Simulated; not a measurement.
## Bulk modulus B0 of some elemental metals

Method: rVV10 (PAW). References are measured values corrected to a static lattice.

Values in GPa.

```tsv
solid	reference	rVV10	error (%)
fcc Cu	144	139	-3.5
body-centred tetragonal In	44.7¶	33.6	-25
bcc Ba	9.34 (9.34–10.6)	10.1	+8.1
fcc Ag	110 (104–111)	94.3	-14.3
fcc Rh	271 (271–289)	242	-10.7
bcc Cs	2.11 (2.11–2.35)	2.46	+16.6
bcc W	312 (300–328)	298	-4.5
bcc Mo	265 (265–278)	253	-4.5
```

Over these 8 solids the mean error is -4.7 %, the mean absolute error 10.9 % (median 9.4 %), and the worst case body-centred tetragonal In at -25 %; the value is below the reference in 6 of 8 cases.

All these references are brought to a static lattice.

Spin–orbit coupling is left out, also for the solids with elements from indium on (body-centred tetragonal In, bcc Ba, bcc Cs, bcc W); its size isn't shown.

¶ marks references of a special kind: body-centred tetragonal In, 44.7 GPa (measured, copied from a table, unchecked, extrapolated to 0 K and zero-point effects removed; as tabulated in Lejaeghere et al. (2013), arXiv:1204.2733).

In the program's fits of the non-cubic solids, shape and atoms are relaxed at each volume.

Brackets give the range of the sources taken for a reference, where it is wide; it can hold other temperatures.

Differences are worked out from the printed values.

Each level is taken at its own relaxed cell. The program's density-functional and Hartree–Fock values are scalar-relativistic unless marked +SOC, with PAW data made under PBE.

The program's runs of these crystals have no spin polarisation.

Not in this set, of the elemental metals with a reference value in our tables and a result at some level: 27 for no value at rVV10 (not run, a failed fit, an unstable or unbound cell, or a value held back for tests); 6 for sources at odds; 3 for a reference at room or unstated temperature. These can be a level's best or worst cases. Solids without a released value at any level aren't counted. Layered and molecular crystals are counted apart. The metals Ce to Yb are counted apart.

References as tabulated in Levämäki et al. (2014), arXiv:1402.3671; doi:10.1021/acs.jctc.3c00612; Mejia-Rodriguez and Trickey (2018), arXiv:1807.09216; Lejaeghere et al. (2013), arXiv:1204.2733.
